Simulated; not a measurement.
Sr (fcc (Cu type)): measured values beside static-lattice DFT from the program (plane waves, PAW), each functional on its own relaxed cell.

Basis and source of the measured values:
- a, V: static lattice; 0 K; as given in Gábor I. Csonka, John P. Perdew, Adrienn Ruzsinszky et al., Physical Review B (2009), arXiv:0903.4037
- C11: temperature not stated; as given in Michael J. Mehl, Dimitrios A. Papaconstantopoulos, Physical review. B, Condensed matter (1996), arXiv:mtrl-th/9602003

| quantity | measured | LDA | PBE+D3(BJ) | PBEsol | r²SCAN |
|---|---|---|---|---|---|
| a (Å) | 6.045 | 5.783 | 5.929 | 5.919 | 6.099 |
| V (Å³/atom) | 55.22 | 48.36 | 52.10 | 51.86 | 56.73 |
| C11 (GPa) | 15.0 | – | – | – | 15.1 |

Errors where the measurement is reduced to the static lattice: a: LDA -4.3 %, PBE+D3(BJ) -1.9 %, PBEsol -2.1 %, r²SCAN 0.9 %; V: LDA -12.4 %, PBE+D3(BJ) -5.6 %, PBEsol -6.1 %, r²SCAN 2.7 %.

Where the basis is not the static lattice, differences also hold thermal and zero-point effects, which the calculations leave out.

All cells were relaxed under the symmetry of their starts (and spin orders); stability against distortions was not tested throughout. Spin–orbit coupling is left out wherever it is not named.

Potentials: the earlier of the program's two PAW sets. The files were generated under PBE; for other functionals the program regenerates the frozen cores, and for LDA and PBEsol the local potential too.

The program is a plane-wave DFT code.
